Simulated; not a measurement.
# AlF₂ (quartet): wB97M-V, HSE06, B2PLYP, RPA-PBE over vertical spin and charge gaps and displaced geometries, cc-pVDZ

How well do these functionals follow the top wave-function level for AlF₂ (quartet) over vertical spin and charge gaps and displaced geometries?

The runs use an electronic-structure code, Gaussian basis; cc-pVDZ, all electrons in the functionals, frozen cores in the correlation of double hybrids and RPA.

To be run: wB97M-V, HSE06, B2PLYP, RPA-PBE, at charge 0, quartet; charge 0, doublet; charge 0, sextet; charge 1, triplet; charge 1, quintet; displaced geometry v1; displaced geometry v2 (not every functional at every point).

43 further runs of the same task are left out: 16 for a known fault of the program, 17 that didn't finish, 10 set aside as unsound or not needed.

**1. The system**

The geometry is a PBE0/def2-TZVP stationary point (not a proven minimum).

3 atoms, charge 0, spin multiplicity 4.

Atoms are counted from 1 here; the program's logs count them from 0.

Bond lengths: Al1–F2 1.811 Å, Al1–F3 1.811 Å. Angles: F2–Al1–F3 65.9°.

No dispersion term is added; wB97M-V holds VV10 nonlocal correlation. HSE06 is the plane-wave form.

The geometry shown and the zero of energy belong to the point charge 0, quartet. The yardstick, UCCSD(T), and other wave-function levels (R restricted, U unrestricted, valence and pair active spaces) come from earlier runs.

**2. wB97M-V, charge 0, quartet**

in.yaml

```yaml
crystal:
  periodic: [false, false, false]
  atoms:
    - {symbol: Al, position_ang: [0.000000, -0.888930, -0.000475]}
    - {symbol: F, position_ang: [0.000000, 0.631755, -0.984846]}
    - {symbol: F, position_ang: [0.000000, 0.630704, 0.985520]}
basis:
  gaussian: {orbitals: cc-pVDZ}
magnetization: {spin_polarized: true, initial_magnetization: 3}
hamiltonian: {xc: {name: wB97M-V}}
output: {forces: true, orbitals: {seedname: orbitals}}
```

Launch:

```console
$ dft run in.yaml --threads 1 --pin off --events-out ev --progress --plain --max-ram 2393MiB
```

Output, shortened:

```text
Functional definition: wB97M-V
  name "wB97M-V"
  cite "Mardirossian & Head-Gordon, J. Chem. Phys. 144, 214110 (2016) doi:10.1063/1.4952647"
  cite "Becke, J. Chem. Phys. 107, 8554 (1997) doi:10.1063/1.475007"
  cite "Vydrov & Van Voorhis, J. Chem. Phys. 133, 244103 (2010) doi:10.1063/1.3521275"
  # Of w^i u^j: cxij and so on, Table III.
[...]
  gx(w, u) = 1 - cx + cx01*u + cx10*w
  gss(w, u) = css00 + css04*u^4 + css10*w + css20*w^2 + css43*w^4*u^3
  gos(w, u) = cos00 + cos10*w + (cos20 + cos21*u)*w^2 + (cos60 + cos61*u)*w^6
[...]
      + integral(e_c_pw_mod_opposite_spin*gos(b97_w_opposite, b97_u_opposite)) + vv10(b, c)
443 factors; integrals over basis functions are off by at most 5.4e-4 eV
110 factors; integrals over basis functions are off by at most 1.4e-5 eV
[...]
mean field -12024.58679873 eV, -441.8954142957 hartree, gradient 6.2e-6 eV, S^2 3.755185; 2 other end points of the search recorded, 0 dependent functions left out
[...]
reference -12024.58683367 eV, -441.8954155798 hartree; 17, 14 occupied and 29, 32 virtual orbitals, 443 factors
Total energy: -12024.58683367 eV, -441.8954155798 hartree
Atom 0 at     0.000000    -0.888930    -0.000475 Å, force    -0.000000    -1.301653    -0.000695 eV/Å
Atom 1 at     0.000000     0.631755    -0.984846 Å, force    -0.000000     0.651011    -0.345006 eV/Å
Atom 2 at     0.000000     0.630704     0.985520 Å, force    -0.000000     0.650642     0.345701 eV/Å
Dipole moment:    -0.000000    -0.277761    -0.000148 e Å
```

Run time: 7.5 s. Hardware: 1 thread of Arm Neoverse V2, shared host.

From the report: ⟨S²⟩ of the determinant 3.755 (pure quartet: 3.75).

**3. wB97M-V, charge 0, doublet**

Edit in.yaml of step 2 so:

```diff
@@ -8,3 +8,3 @@
   gaussian: {orbitals: cc-pVDZ}
-magnetization: {spin_polarized: true, initial_magnetization: 3}
+magnetization: {spin_polarized: true, initial_magnetization: 1}
 hamiltonian: {xc: {name: wB97M-V}}
```

Same command.

Output, shortened:

```text
Functional definition: wB97M-V
  name "wB97M-V"
  cite "Mardirossian & Head-Gordon, J. Chem. Phys. 144, 214110 (2016) doi:10.1063/1.4952647"
  cite "Becke, J. Chem. Phys. 107, 8554 (1997) doi:10.1063/1.475007"
  cite "Vydrov & Van Voorhis, J. Chem. Phys. 133, 244103 (2010) doi:10.1063/1.3521275"
  # Of w^i u^j: cxij and so on, Table III.
[...]
  gx(w, u) = 1 - cx + cx01*u + cx10*w
  gss(w, u) = css00 + css04*u^4 + css10*w + css20*w^2 + css43*w^4*u^3
  gos(w, u) = cos00 + cos10*w + (cos20 + cos21*u)*w^2 + (cos60 + cos61*u)*w^6
[...]
      + integral(e_c_pw_mod_opposite_spin*gos(b97_w_opposite, b97_u_opposite)) + vv10(b, c)
443 factors; integrals over basis functions are off by at most 5.4e-4 eV
110 factors; integrals over basis functions are off by at most 1.4e-5 eV
[...]
mean field -12029.05121662 eV, -442.0594786272 hartree, gradient 3.5e-5 eV, S^2 0.752185; 1 other end points of the search recorded, 0 dependent functions left out
[...]
reference -12029.05125661 eV, -442.0594800966 hartree; 16, 15 occupied and 30, 31 virtual orbitals, 443 factors
Total energy: -12029.05125661 eV, -442.0594800966 hartree
Atom 0 at     0.000000    -0.888930    -0.000475 Å, force    -0.000000     5.547553     0.002961 eV/Å
Atom 1 at     0.000000     0.631755    -0.984846 Å, force    -0.000000    -2.771572    -4.131628 eV/Å
Atom 2 at     0.000000     0.630704     0.985520 Å, force     0.000000    -2.775981     4.128667 eV/Å
Dipole moment:    -0.000000    -1.156398    -0.000617 e Å
```

Run time: 8 s. Hardware: 1 thread of Arm Neoverse V2, shared host.

From the report: ⟨S²⟩ of the determinant 0.752 (pure doublet: 0.75).

From charge 0, quartet: -4.464 eV.

**4. wB97M-V, charge 0, sextet**

Edit in.yaml of step 3 so:

```diff
@@ -8,3 +8,3 @@
   gaussian: {orbitals: cc-pVDZ}
-magnetization: {spin_polarized: true, initial_magnetization: 1}
+magnetization: {spin_polarized: true, initial_magnetization: 5}
 hamiltonian: {xc: {name: wB97M-V}}
```

Launched as before.

Output, shortened:

```text
Functional definition: wB97M-V
  name "wB97M-V"
  cite "Mardirossian & Head-Gordon, J. Chem. Phys. 144, 214110 (2016) doi:10.1063/1.4952647"
  cite "Becke, J. Chem. Phys. 107, 8554 (1997) doi:10.1063/1.475007"
  cite "Vydrov & Van Voorhis, J. Chem. Phys. 133, 244103 (2010) doi:10.1063/1.3521275"
  # Of w^i u^j: cxij and so on, Table III.
[...]
  gx(w, u) = 1 - cx + cx01*u + cx10*w
  gss(w, u) = css00 + css04*u^4 + css10*w + css20*w^2 + css43*w^4*u^3
  gos(w, u) = cos00 + cos10*w + (cos20 + cos21*u)*w^2 + (cos60 + cos61*u)*w^6
[...]
      + integral(e_c_pw_mod_opposite_spin*gos(b97_w_opposite, b97_u_opposite)) + vv10(b, c)
443 factors; integrals over basis functions are off by at most 5.4e-4 eV
110 factors; integrals over basis functions are off by at most 1.4e-5 eV
[...]
mean field -12014.80840660 eV, -441.5360650130 hartree, gradient 2.2e-7 eV, S^2 8.753901; 6 other end points of the search recorded, 0 dependent functions left out
[...]
reference -12014.80844572 eV, -441.5360664505 hartree; 18, 13 occupied and 28, 33 virtual orbitals, 443 factors
WARN: the results are in doubt because the forces break the atoms' symmetry
Total energy: -12014.80844572 eV, -441.5360664505 hartree
Atom 0 at     0.000000    -0.888930    -0.000475 Å, force    -0.000000    -8.239849    -0.687187 eV/Å
Atom 1 at     0.000000     0.631755    -0.984846 Å, force     0.000000     3.594510    -2.213917 eV/Å
Atom 2 at     0.000000     0.630704     0.985520 Å, force    -0.000000     4.645339     2.901104 eV/Å
Dipole moment:    -0.000000     0.806682     0.060085 e Å
In doubt: the forces break the atoms' symmetry
```

It took 48 s on 1 thread of Arm Neoverse V2, shared host.

From the report: ⟨S²⟩ of the determinant 8.754 (pure sextet: 8.75). The program marks this result as in doubt; its last lines say why.

From charge 0, quartet: +9.778 eV.

**5. wB97M-V, charge 1, triplet**

Edit in.yaml of step 4 so:

```diff
@@ -8,3 +8,4 @@
   gaussian: {orbitals: cc-pVDZ}
-magnetization: {spin_polarized: true, initial_magnetization: 5}
+total_charge: 1
+magnetization: {spin_polarized: true, initial_magnetization: 2}
 hamiltonian: {xc: {name: wB97M-V}}
```

The command is unchanged.

Output, shortened:

```text
Functional definition: wB97M-V
  name "wB97M-V"
  cite "Mardirossian & Head-Gordon, J. Chem. Phys. 144, 214110 (2016) doi:10.1063/1.4952647"
  cite "Becke, J. Chem. Phys. 107, 8554 (1997) doi:10.1063/1.475007"
  cite "Vydrov & Van Voorhis, J. Chem. Phys. 133, 244103 (2010) doi:10.1063/1.3521275"
  # Of w^i u^j: cxij and so on, Table III.
[...]
  gx(w, u) = 1 - cx + cx01*u + cx10*w
  gss(w, u) = css00 + css04*u^4 + css10*w + css20*w^2 + css43*w^4*u^3
  gos(w, u) = cos00 + cos10*w + (cos20 + cos21*u)*w^2 + (cos60 + cos61*u)*w^6
[...]
      + integral(e_c_pw_mod_opposite_spin*gos(b97_w_opposite, b97_u_opposite)) + vv10(b, c)
443 factors; integrals over basis functions are off by at most 5.4e-4 eV
110 factors; integrals over basis functions are off by at most 1.4e-5 eV
[...]
mean field -12018.67598672 eV, -441.6781959606 hartree, gradient 3.1e-5 eV, S^2 2.006767; 1 other end points of the search recorded, 0 dependent functions left out
[...]
reference -12018.67602355 eV, -441.6781973143 hartree; 16, 14 occupied and 30, 32 virtual orbitals, 443 factors
Total energy: -12018.67602355 eV, -441.6781973143 hartree
Atom 0 at     0.000000    -0.888930    -0.000475 Å, force    -0.000000     0.361057     0.000193 eV/Å
Atom 1 at     0.000000     0.631755    -0.984846 Å, force    -0.000000    -0.180472    -0.106242 eV/Å
Atom 2 at     0.000000     0.630704     0.985520 Å, force    -0.000000    -0.180585     0.106050 eV/Å
Dipole moment:    -0.000000    -1.167978    -0.000623 e Å
```

Wall time 8 s (1 thread of Arm Neoverse V2, shared host).

From the report: ⟨S²⟩ of the determinant 2.007 (pure triplet: 2.00).

From charge 0, quartet: +5.911 eV.

**6. wB97M-V, charge 1, quintet**

Edit in.yaml of step 5 so:

```diff
@@ -9,4 +9,4 @@
 total_charge: 1
-magnetization: {spin_polarized: true, initial_magnetization: 2}
+magnetization: {spin_polarized: true, initial_magnetization: 4}
 hamiltonian: {xc: {name: wB97M-V}}
-output: {forces: true, orbitals: {seedname: orbitals}}
+output: {orbitals: {seedname: orbitals}}
```

Launched as before.

Output, shortened:

```text
Functional definition: wB97M-V
  name "wB97M-V"
  cite "Mardirossian & Head-Gordon, J. Chem. Phys. 144, 214110 (2016) doi:10.1063/1.4952647"
  cite "Becke, J. Chem. Phys. 107, 8554 (1997) doi:10.1063/1.475007"
  cite "Vydrov & Van Voorhis, J. Chem. Phys. 133, 244103 (2010) doi:10.1063/1.3521275"
  # Of w^i u^j: cxij and so on, Table III.
[...]
  gx(w, u) = 1 - cx + cx01*u + cx10*w
  gss(w, u) = css00 + css04*u^4 + css10*w + css20*w^2 + css43*w^4*u^3
  gos(w, u) = cos00 + cos10*w + (cos20 + cos21*u)*w^2 + (cos60 + cos61*u)*w^6
[...]
      + integral(e_c_pw_mod_opposite_spin*gos(b97_w_opposite, b97_u_opposite)) + vv10(b, c)
443 factors; integrals over basis functions are off by at most 5.4e-4 eV
110 factors; integrals over basis functions are off by at most 1.4e-5 eV
[...]
mean field -12009.83148252 eV, -441.3531664266 hartree, gradient 2.4e-6 eV, S^2 6.004240; 6 other end points of the search recorded, 0 dependent functions left out
reference -12009.83151830 eV, -441.3531677413 hartree; 17, 13 occupied and 29, 33 virtual orbitals, 443 factors
Total energy: -12009.83151830 eV, -441.3531677413 hartree
```

It took 25 s on 1 thread of Arm Neoverse V2, shared host.

From the report: ⟨S²⟩ of the determinant 6.004 (pure quintet: 6.00).

From charge 0, quartet: +14.755 eV.

**7. wB97M-V, displaced geometry v1**

in.yaml

```yaml
crystal:
  periodic: [false, false, false]
  atoms:
    - {symbol: Al, position_ang: [-0.013537, -0.896832, 0.018422]}
    - {symbol: F, position_ang: [-0.014370, 0.607804, -0.976958]}
    - {symbol: F, position_ang: [0.033594, 0.665877, 0.950795]}
basis:
  gaussian: {orbitals: cc-pVDZ}
magnetization: {spin_polarized: true, initial_magnetization: 3}
hamiltonian: {xc: {name: wB97M-V}}
output: {forces: true, orbitals: {seedname: orbitals}}
```

The command is unchanged.

Output, shortened:

```text
Functional definition: wB97M-V
  name "wB97M-V"
  cite "Mardirossian & Head-Gordon, J. Chem. Phys. 144, 214110 (2016) doi:10.1063/1.4952647"
  cite "Becke, J. Chem. Phys. 107, 8554 (1997) doi:10.1063/1.475007"
  cite "Vydrov & Van Voorhis, J. Chem. Phys. 133, 244103 (2010) doi:10.1063/1.3521275"
  # Of w^i u^j: cxij and so on, Table III.
[...]
  gx(w, u) = 1 - cx + cx01*u + cx10*w
  gss(w, u) = css00 + css04*u^4 + css10*w + css20*w^2 + css43*w^4*u^3
  gos(w, u) = cos00 + cos10*w + (cos20 + cos21*u)*w^2 + (cos60 + cos61*u)*w^6
[...]
      + integral(e_c_pw_mod_opposite_spin*gos(b97_w_opposite, b97_u_opposite)) + vv10(b, c)
443 factors; integrals over basis functions are off by at most 5.4e-4 eV
110 factors; integrals over basis functions are off by at most 1.4e-5 eV
[...]
mean field -12024.58375565 eV, -441.8953024645 hartree, gradient 1.2e-5 eV, S^2 3.754967; 2 other end points of the search recorded, 0 dependent functions left out
[...]
reference -12024.58378993 eV, -441.8953037244 hartree; 17, 14 occupied and 29, 32 virtual orbitals, 443 factors
Total energy: -12024.58378993 eV, -441.8953037244 hartree
Atom 0 at    -0.013537    -0.896832     0.018422 Å, force    -0.016749    -1.269301     0.124804 eV/Å
Atom 1 at    -0.014370     0.607804    -0.976958 Å, force    -0.006702     0.693462    -0.717586 eV/Å
Atom 2 at     0.033594     0.665877     0.950795 Å, force     0.023451     0.575839     0.592782 eV/Å
Dipole moment:    -0.004234    -0.288108     0.010616 e Å
```

Wall time 9 s (1 thread of Arm Neoverse V2, shared host).

From the report: ⟨S²⟩ of the determinant 3.755 (pure quartet: 3.75).

From charge 0, quartet: +0.003 eV.

**8. wB97M-V, displaced geometry v2**

in.yaml

```yaml
crystal:
  periodic: [false, false, false]
  atoms:
    - {symbol: Al, position_ang: [0.074010, -0.884347, -0.004947]}
    - {symbol: F, position_ang: [-0.090864, 0.644805, -0.977580]}
    - {symbol: F, position_ang: [-0.014244, 0.611144, 0.984606]}
basis:
  gaussian: {orbitals: cc-pVDZ}
magnetization: {spin_polarized: true, initial_magnetization: 3}
hamiltonian: {xc: {name: wB97M-V}}
output: {forces: true, orbitals: {seedname: orbitals}}
```

Same command.

Output, shortened:

```text
Functional definition: wB97M-V
  name "wB97M-V"
  cite "Mardirossian & Head-Gordon, J. Chem. Phys. 144, 214110 (2016) doi:10.1063/1.4952647"
  cite "Becke, J. Chem. Phys. 107, 8554 (1997) doi:10.1063/1.475007"
  cite "Vydrov & Van Voorhis, J. Chem. Phys. 133, 244103 (2010) doi:10.1063/1.3521275"
  # Of w^i u^j: cxij and so on, Table III.
[...]
  gx(w, u) = 1 - cx + cx01*u + cx10*w
  gss(w, u) = css00 + css04*u^4 + css10*w + css20*w^2 + css43*w^4*u^3
  gos(w, u) = cos00 + cos10*w + (cos20 + cos21*u)*w^2 + (cos60 + cos61*u)*w^6
[...]
      + integral(e_c_pw_mod_opposite_spin*gos(b97_w_opposite, b97_u_opposite)) + vv10(b, c)
443 factors; integrals over basis functions are off by at most 5.4e-4 eV
110 factors; integrals over basis functions are off by at most 1.4e-5 eV
[...]
mean field -12024.57920181 eV, -441.8951351141 hartree, gradient 2.0e-5 eV, S^2 3.755131; 2 other end points of the search recorded, 0 dependent functions left out
[...]
reference -12024.57923675 eV, -441.8951363981 hartree; 17, 14 occupied and 29, 32 virtual orbitals, 443 factors
Total energy: -12024.57923675 eV, -441.8951363981 hartree
Atom 0 at     0.074010    -0.884347    -0.004947 Å, force     0.112758    -1.415923    -0.160492 eV/Å
Atom 1 at    -0.090864     0.644805    -0.977580 Å, force    -0.063296     0.597741    -0.349548 eV/Å
Atom 2 at    -0.014244     0.611144     0.984606 Å, force    -0.049462     0.818182     0.510040 eV/Å
Dipole moment:     0.022603    -0.273652    -0.009476 e Å
```

Run time: 9 s. Hardware: 1 thread of Arm Neoverse V2, shared host.

From the report: ⟨S²⟩ of the determinant 3.755 (pure quartet: 3.75).

From charge 0, quartet: +0.008 eV.

**9. HSE06, charge 0, quartet**

in.yaml

```yaml
crystal:
  periodic: [false, false, false]
  atoms:
    - {symbol: Al, position_ang: [0.000000, -0.888930, -0.000475]}
    - {symbol: F, position_ang: [0.000000, 0.631755, -0.984846]}
    - {symbol: F, position_ang: [0.000000, 0.630704, 0.985520]}
basis:
  gaussian: {orbitals: cc-pVDZ}
magnetization: {spin_polarized: true, initial_magnetization: 3}
hamiltonian: {xc: {name: HSE06}}
```

Launched as before.

Output, shortened:

```text
Functional definition: HSE06
  name "HSE06"
  cite "Heyd, Scuseria & Ernzerhof, J. Chem. Phys. 118, 8207 (2003) doi:10.1063/1.1564060"
  cite "Krukau, Vydrov, Izmaylov & Scuseria, J. Chem. Phys. 125, 224106 (2006) doi:10.1063/1.2404663"
  cite "Heyd & Scuseria, J. Chem. Phys. 120, 7274 (2004) doi:10.1063/1.1668634"
  cite "Ernzerhof & Perdew, J. Chem. Phys. 109, 3313 (1998) doi:10.1063/1.476928"
  cite "Perdew, Burke & Ernzerhof, Phys. Rev. Lett. 77, 3865 (1996) doi:10.1103/PhysRevLett.77.3865"
  parent pbe
[...]
  # The whole range is PBE's own exchange, as in plane waves. The composition of these papers is wPBEh.
[...]
443 factors; integrals over basis functions are off by at most 5.4e-4 eV
46 factors; integrals over basis functions are off by at most 5.3e-7 eV
[...]
mean field -12018.13951215 eV, -441.6584808841 hartree, gradient 2.3e-5 eV, S^2 3.755306; 3 other end points of the search recorded, 0 dependent functions left out
reference -12018.13954823 eV, -441.6584822097 hartree; 17, 14 occupied and 29, 32 virtual orbitals, 443 factors
Total energy: -12018.13954823 eV, -441.6584822097 hartree
```

It took 1.9 s on 1 thread of Arm Neoverse V2, shared host.

From the report: ⟨S²⟩ of the determinant 3.755 (pure quartet: 3.75).

**10. HSE06, charge 0, sextet**

Edit in.yaml of step 9 so:

```diff
@@ -8,3 +8,3 @@
   gaussian: {orbitals: cc-pVDZ}
-magnetization: {spin_polarized: true, initial_magnetization: 3}
+magnetization: {spin_polarized: true, initial_magnetization: 5}
 hamiltonian: {xc: {name: HSE06}}
```

Launched as before.

Output, shortened:

```text
Functional definition: HSE06
  name "HSE06"
  cite "Heyd, Scuseria & Ernzerhof, J. Chem. Phys. 118, 8207 (2003) doi:10.1063/1.1564060"
  cite "Krukau, Vydrov, Izmaylov & Scuseria, J. Chem. Phys. 125, 224106 (2006) doi:10.1063/1.2404663"
  cite "Heyd & Scuseria, J. Chem. Phys. 120, 7274 (2004) doi:10.1063/1.1668634"
  cite "Ernzerhof & Perdew, J. Chem. Phys. 109, 3313 (1998) doi:10.1063/1.476928"
  cite "Perdew, Burke & Ernzerhof, Phys. Rev. Lett. 77, 3865 (1996) doi:10.1103/PhysRevLett.77.3865"
  parent pbe
[...]
  # The whole range is PBE's own exchange, as in plane waves. The composition of these papers is wPBEh.
[...]
443 factors; integrals over basis functions are off by at most 5.4e-4 eV
46 factors; integrals over basis functions are off by at most 5.3e-7 eV
[...]
mean field -12008.59665147 eV, -441.3077872224 hartree, gradient 5.9e-6 eV, S^2 8.753978; 6 other end points of the search recorded, 0 dependent functions left out
reference -12008.59668741 eV, -441.3077885432 hartree; 18, 13 occupied and 28, 33 virtual orbitals, 443 factors
Total energy: -12008.59668741 eV, -441.3077885432 hartree
```

It took 7 s on 1 thread of Arm Neoverse V2, shared host.

From the report: ⟨S²⟩ of the determinant 8.754 (pure sextet: 8.75).

From charge 0, quartet: +9.543 eV.

**11. HSE06, charge 1, triplet**

Edit in.yaml of step 10 so:

```diff
@@ -8,3 +8,4 @@
   gaussian: {orbitals: cc-pVDZ}
-magnetization: {spin_polarized: true, initial_magnetization: 5}
+total_charge: 1
+magnetization: {spin_polarized: true, initial_magnetization: 2}
 hamiltonian: {xc: {name: HSE06}}
```

Launched as before.

Output, shortened:

```text
Functional definition: HSE06
  name "HSE06"
  cite "Heyd, Scuseria & Ernzerhof, J. Chem. Phys. 118, 8207 (2003) doi:10.1063/1.1564060"
  cite "Krukau, Vydrov, Izmaylov & Scuseria, J. Chem. Phys. 125, 224106 (2006) doi:10.1063/1.2404663"
  cite "Heyd & Scuseria, J. Chem. Phys. 120, 7274 (2004) doi:10.1063/1.1668634"
  cite "Ernzerhof & Perdew, J. Chem. Phys. 109, 3313 (1998) doi:10.1063/1.476928"
  cite "Perdew, Burke & Ernzerhof, Phys. Rev. Lett. 77, 3865 (1996) doi:10.1103/PhysRevLett.77.3865"
  parent pbe
[...]
  # The whole range is PBE's own exchange, as in plane waves. The composition of these papers is wPBEh.
[...]
443 factors; integrals over basis functions are off by at most 5.4e-4 eV
46 factors; integrals over basis functions are off by at most 5.3e-7 eV
[...]
mean field -12011.78138393 eV, -441.4248239814 hartree, gradient 1.3e-5 eV, S^2 2.006175; 1 other end points of the search recorded, 0 dependent functions left out
reference -12011.78141823 eV, -441.4248252421 hartree; 16, 14 occupied and 30, 32 virtual orbitals, 443 factors
Total energy: -12011.78141823 eV, -441.4248252421 hartree
```

It took 1.8 s on 1 thread of Arm Neoverse V2, shared host.

From the report: ⟨S²⟩ of the determinant 2.006 (pure triplet: 2.00).

From charge 0, quartet: +6.358 eV.

**12. B2PLYP, charge 0, quartet**

Edit in.yaml of step 11 so:

```diff
@@ -8,4 +8,4 @@
   gaussian: {orbitals: cc-pVDZ}
-total_charge: 1
-magnetization: {spin_polarized: true, initial_magnetization: 2}
-hamiltonian: {xc: {name: HSE06}}
+magnetization: {spin_polarized: true, initial_magnetization: 3}
+hamiltonian: {xc: {name: B2PLYP}}
+correlation: {electrons: outside_noble_gas}
```

Launched as before.

Output, shortened:

```text
Functional definition: B2PLYP
  name "B2PLYP"
  cite "Grimme, J. Chem. Phys. 124, 034108 (2006) doi:10.1063/1.2148954"
  cite "Becke, Phys. Rev. A 38, 3098 (1988) doi:10.1103/PhysRevA.38.3098"
  cite "Lee, Yang & Parr, Phys. Rev. B 37, 785 (1988) doi:10.1103/PhysRevB.37.785"
[...]
443 factors; integrals over basis functions are off by at most 5.4e-4 eV
[...]
mean field -12015.93358216 eV, -441.5774144522 hartree, gradient 7.1e-6 eV, S^2 3.762210; 4 other end points of the search recorded, 0 dependent functions left out
7 core orbitals not correlated: weight in the atoms' cores, before any rotation towards them, 1.000 or more for the frozen orbitals, at most 0.000 for the correlated occupied ones
reference -12015.93369806 eV, -441.5774187113 hartree; 10, 7 occupied and 29, 32 virtual orbitals, 443 factors
second order -13.12777177 eV of doubles, -0.00000000 eV of singles
Total energy: -12019.47819644 eV, -441.7076766242 hartree
```

Wall time 2.6 s (1 thread of Arm Neoverse V2, shared host).

From the report: ⟨S²⟩ of the determinant 3.762 (pure quartet: 3.75).

[end of part 1 of 2]
